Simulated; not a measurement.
A calculation on rhombohedral A7 Bi returned lattice constant a 4.470 Å, lattice parameter c 12.738 Å, cohesive energy 2.10 eV/atom.

For reference: lattice constant a 4.533 Å (measured, low temperature, zero-point motion not removed, hexagonal setting; as tabulated in Arnaud et al. (2016), arXiv:1602.08959); lattice parameter c 11.796 Å (measured, low temperature, zero-point motion not removed, hexagonal setting; as tabulated in Arnaud et al. (2016), arXiv:1602.08959).

Problem. Which level of theory produced these numbers?
A) PBE
B) B3LYP (VWN-RPA form)
C) PBEsol-D3(BJ)
D) r²SCAN0

Solution. D, r²SCAN0

The others give: PBEsol-D3(BJ) 4.472 Å, 11.283 Å, 3.39 eV/atom; B3LYP (VWN-RPA form) 4.540 Å, 13.997 Å, 2.14 eV/atom; PBE 4.580 Å, 12.195 Å, 2.53 eV/atom.

Unless a cell is named, each level is at its own relaxed cell (B3LYP (VWN-RPA form) 41.64, PBE 36.92, PBEsol-D3(BJ) 32.57, r²SCAN0 36.73 Å³/atom).

Caveats: the cell comes from a level without a dispersion term, which matters for the spacing of layers, chains or molecules (B3LYP (VWN-RPA form), PBE, r²SCAN0). The program's density-functional and Hartree–Fock values are scalar-relativistic unless marked +SOC, with PAW data made under PBE.
